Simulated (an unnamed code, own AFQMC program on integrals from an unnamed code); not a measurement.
# CH₃Si (doublet): AFQMC on the coupled-cluster ladder at distance Si1–C2 = 2.120 Å, cc-pVDZ, part 2 of 2

unnamed code, Gaussian basis, and an in-house AFQMC program on its integrals; all values are calculated; cc-pVDZ, frozen cores. The steps go on from the part before.

### 9 Phaseless AFQMC, CISD trial on UHF

It reads the integrals that the CCSD(T) run on this determinant wrote.

The run is started by

```sh
$ afqmc ham --method phaseless --trial cisd --walkers 60 --populations 1 --least-time 40 --time-step 0.005 --steps-per-block 50 --equilibration-blocks 28 --max-blocks 300 --target-error 0.0004 --factor-cut 1e-05 --start spin_pure --seed 2902 --release-times 0.24,0.51,0.99,1.62,2.4 --release-step 0.03 --release-every 4 --taylor-order 6
```

The log of the run:

```text
orbitals 41  electrons 6 5  factors 303 of 444
reference energy -328.36494362 Eh
CCSD correlation -0.21694896 Eh in 27 cycles, weight of the determinant in the CISD state 0.7710
energy of the start -328.549194 Eh
 block  time / (1/Eh)  mean weight  energy / Eh
     1     0.250  0.9976  -328.560120
     2     0.500  0.9996  -328.568896
     3     0.750  1.0003  -328.574698
     4     1.000  0.9997  -328.576393
     5     1.250  1.0013  -328.578214
     6     1.500  0.9998  -328.581362
     7     1.750  0.9978  -328.587657
     8     2.000  0.9986  -328.585767
     9     2.250  0.9998  -328.587405
    10     2.500  0.9998  -328.588921
    17     4.250  0.9997  -328.596743
    25     6.250  0.9994  -328.590719
    33     8.250  0.9982  -328.601206
    41    10.250  1.0010  -328.585718
    49    12.250  1.0000  -328.595899
    57    14.250  0.9995  -328.592353
    65    16.250  0.9997  -328.592710
    73    18.250  0.9993  -328.586771
    81    20.250  1.0014  -328.598257
    89    22.250  1.0006  -328.586559
    97    24.250  1.0003  -328.592301
   105    26.250  0.9986  -328.593054
   113    28.250  0.9981  -328.591004
   121    30.250  0.9996  -328.589011
   129    32.250  0.9992  -328.580948
   137    34.250  0.9977  -328.587524
   145    36.250  0.9983  -328.583403
   153    38.250  1.0010  -328.602400
   161    40.250  0.9999  -328.580945
   169    42.250  0.9997  -328.583903
   177    44.250  1.0008  -328.590541
   185    46.250  1.0008  -328.582003
   193    48.250  0.9995  -328.589986
   201    50.250  0.9987  -328.586294
   209    52.250  0.9994  -328.585454
   217    54.250  1.0019  -328.595043
   225    56.250  1.0007  -328.584951
   233    58.250  1.0025  -328.591401
   241    60.250  0.9991  -328.601298
   249    62.250  1.0006  -328.588444
   257    64.250  1.0010  -328.582517
   265    66.250  1.0008  -328.596336
   273    68.250  0.9993  -328.587660
   281    70.250  0.9994  -328.589942
   289    72.250  0.9995  -328.584718
   297    74.250  0.9999  -328.585536
   305    76.250  1.0021  -328.592993
   313    78.250  0.9997  -328.596504
   321    80.250  0.9993  -328.598741
blocks merged  error / Eh  count
     1  0.000341  300
     2  0.000407  150
     4  0.000494  75
     8  0.000536  37
    16  0.000651  18
    32  0.000664  9
released: time / (1/Eh)  energy / Eh  error  mean overlap
  0.24  -328.589680  0.000644  0.9999
  0.51  -328.590029  0.000600  1.0034
  0.99  -328.589900  0.000778  0.9931
  1.62  -328.589893  0.001186  0.9714
  2.40  -328.589022  0.001212  1.0010
energy -328.589269 +/- 0.000651 Eh
```

Energy -8941.3695 ± 0.0177 eV. Caveats: constraint bias not in the error; error above the target.

### 10 CCSD(T) on ROHF

in.yaml

```yaml
crystal:
  periodic: [false, false, false]
  atoms:
    - {symbol: Si, position_ang: [-0.003613, 0.000000, 0.556865]}
    - {symbol: C, position_ang: [0.026042, -0.000001, -1.562927]}
    - {symbol: H, position_ang: [0.629558, -1.216386, 1.133979]}
    - {symbol: H, position_ang: [0.629753, 1.216284, 1.133980]}
    - {symbol: H, position_ang: [-1.468948, 0.000117, 0.839372]}
basis:
  gaussian: {orbitals: cc-pVDZ}
magnetization: {spin_polarized: false, initial_magnetization: 1}
correlation: {method: ccsd_t, electrons: outside_noble_gas, hamiltonian_folder: ham}
```

The run is started by

```sh
$ dft run in.yaml --threads 1 --pin off --events-out ev --progress --plain --max-ram 1382MiB
```

The log of the run, cut to the lines that bear on the results:

```text
Functional definition: HF
  name "HF"
  cite "Fock, Z. Phys. 61, 126 (1930) doi:10.1007/BF01340294"
  parent pbe
[...]
444 factors; integrals over basis functions are off by at most 1.2e-3 eV
[...]
mean field -8934.92986574 eV, -328.3526162529 hartree, gradient 2.9e-6 eV, S^2 0.750000; 8 other end points of the search recorded, 0 dependent functions left out
[...]
determinant -8934.92986574 eV, -328.3526162529 hartree, with singles and doubles -8941.18392430 eV, -328.5824486657 hartree
determinant -8934.87251716 eV, -328.3505087314 hartree, with singles and doubles -8941.12282533 eV, -328.5802033201 hartree
determinant -8932.74766301 eV, -328.2724217818 hartree, with singles and doubles -8938.98215154 eV, -328.5015350092 hartree
determinant -8932.60632389 eV, -328.2672276648 hartree, with singles and doubles -8938.83074912 eV, -328.4959710730 hartree
determinant -8934.92986574 eV, -328.3526162529 hartree, with singles and doubles -8941.18453330 eV, -328.5824710464 hartree
determinant -8934.87251716 eV, -328.3505087314 hartree, with singles and doubles -8941.12344259 eV, -328.5802260040 hartree
[...]
unrestricted determinant -8935.26803092 eV, -328.3650435942 hartree, S^2 1.3309
6 core orbitals not correlated: weight in the atoms' cores, before any rotation towards them, 1.000 or more for the frozen orbitals, at most 0.000 for the correlated occupied ones
reference -8934.92986574 eV, -328.3526162529 hartree; 6, 5 occupied and 35, 36 virtual orbitals, 444 factors
second order -4.85434300 eV of doubles, -0.06605619 eV of singles
cycle   1  -6.25466865 eV  change   -1.1e-6 eV  update   3.2e-6
perturbative correction -0.16075655 eV, -0.0059076942 hartree
Total energy: -8941.34529094 eV, -328.5883787805 hartree
```

Run time: 5 s. Hardware: 1 thread of Arm Neoverse V2, shared host.

From the report: correlation -6.4154 eV; T1 0.019; largest double amplitude 0.08.

This run also writes the integrals to the folder ham.

### 11 Phaseless AFQMC, CISD trial on ROHF

It reads the integrals that the CCSD(T) run on this determinant wrote.

The run is started by

```sh
$ afqmc ham --method phaseless --trial cisd --walkers 60 --populations 1 --least-time 40 --time-step 0.005 --steps-per-block 50 --equilibration-blocks 28 --max-blocks 300 --target-error 0.0004 --factor-cut 1e-05 --start spin_pure --seed 2902 --release-times 0.24,0.51,0.99,1.62,2.4 --release-step 0.03 --release-every 4 --taylor-order 6
```

The log of the run:

```text
orbitals 41  electrons 6 5  factors 303 of 444
reference energy -328.35261625 Eh
CCSD correlation -0.22985438 Eh in 20 cycles, weight of the determinant in the CISD state 0.8668
energy of the start -328.582470 Eh
 block  time / (1/Eh)  mean weight  energy / Eh
     1     0.250  0.9975  -328.578642
     2     0.500  0.9995  -328.579512
     3     0.750  1.0003  -328.581608
     4     1.000  0.9997  -328.583424
     5     1.250  1.0011  -328.583473
     6     1.500  0.9998  -328.586616
     7     1.750  0.9979  -328.592313
     8     2.000  0.9986  -328.587637
     9     2.250  0.9998  -328.588064
    10     2.500  0.9999  -328.588842
    17     4.250  0.9989  -328.592873
    25     6.250  0.9995  -328.590619
    33     8.250  0.9982  -328.595684
    41    10.250  1.0015  -328.590057
    49    12.250  1.0006  -328.586132
    57    14.250  0.9986  -328.588993
    65    16.250  0.9981  -328.591611
    73    18.250  0.9996  -328.585557
    81    20.250  1.0009  -328.592373
    89    22.250  0.9998  -328.588731
    97    24.250  1.0003  -328.592036
   105    26.250  0.9983  -328.580958
   113    28.250  0.9979  -328.588260
   121    30.250  0.9974  -328.588668
   129    32.250  0.9997  -328.586152
   137    34.250  0.9964  -328.583826
   145    36.250  0.9993  -328.588763
   153    38.250  1.0012  -328.592504
   161    40.250  0.9998  -328.588907
   169    42.250  0.9997  -328.586588
   177    44.250  1.0001  -328.595365
   185    46.250  1.0002  -328.585942
   193    48.250  0.9998  -328.591168
   201    50.250  1.0012  -328.588723
   209    52.250  0.9996  -328.594907
   217    54.250  0.9995  -328.589729
   225    56.250  1.0011  -328.587638
   233    58.250  1.0029  -328.584482
   241    60.250  0.9975  -328.593020
   249    62.250  0.9999  -328.587276
   257    64.250  1.0004  -328.589356
   265    66.250  1.0007  -328.594180
   273    68.250  0.9992  -328.587047
   281    70.250  0.9998  -328.591578
   289    72.250  1.0004  -328.586661
   297    74.250  0.9997  -328.589214
   305    76.250  1.0032  -328.587737
   313    78.250  1.0002  -328.595531
   321    80.250  1.0004  -328.587994
blocks merged  error / Eh  count
     1  0.000264  300
     2  0.000332  150
     4  0.000423  75
     8  0.000497  37
    16  0.000488  18
    32  0.000357  9
released: time / (1/Eh)  energy / Eh  error  mean overlap
  0.24  -328.589415  0.000442  0.9976
  0.51  -328.589336  0.000522  1.0042
  0.99  -328.590166  0.000520  0.9979
  1.62  -328.591050  0.000808  0.9834
  2.40  -328.590183  0.000583  0.9960
energy -328.589766 +/- 0.000497 Eh
```

Energy -8941.3830 ± 0.0135 eV. Caveats: constraint bias not in the error.

### 12 AFQMC on the ladder

On the UHF determinant, counted from CCSD(T) (a yardstick, not exact):

```csv
level,energy (eV),from CCSD(T) (kJ/mol),statistical error (kJ/mol)
HF,-8935.2653,+585.3,
MP2,-8939.7821,+149.5,
CCSD,-8941.1688,+15.7,
CCSD(T),-8941.3313,0.0,
"Phaseless AFQMC, CISD trial, step 0.005, 60 walkers",-8941.3695,-3.7,1.7
```

On the ROHF determinant, counted from CCSD(T) (a yardstick, not exact):

```
                                              level  energy (eV)  from CCSD(T) (kJ/mol)  statistical error (kJ/mol)
                                                 HF   -8934.9299                 +619.0
                                                MP2   -8939.8503                 +144.2
                                               CCSD   -8941.1845                  +15.5
                                            CCSD(T)   -8941.3453                    0.0
Phaseless AFQMC, CISD trial, step 0.005, 60 walkers   -8941.3830                   -3.6                         1.3
```

The functionals' totals stand on their own zeros and serve differences with other points: PBE -8951.278 eV; r2SCAN -8955.661 eV; PBE0 -8952.311 eV; B3LYP -8957.792 eV; wB97M-V -8955.730 eV; B2PLYP -8952.328 eV.

### 13 Summary of results

The summary covers parts 1 to 2.

| quantity | value |
| --- | --- |
| Phaseless AFQMC, CISD trial on UHF from CCSD(T) | -3.7 ± 1.7 kJ/mol |
| Phaseless AFQMC, CISD trial on ROHF from CCSD(T) | -3.6 ± 1.3 kJ/mol |

What this shows: On UHF the phaseless walk with the CISD trial lies -3.7 kJ/mol from CCSD(T), within three error bars. On ROHF the phaseless walk with the CISD trial lies -3.6 kJ/mol from CCSD(T), within three error bars. Error bars are statistical and leave out the constraint, the time step and what remains of the start.
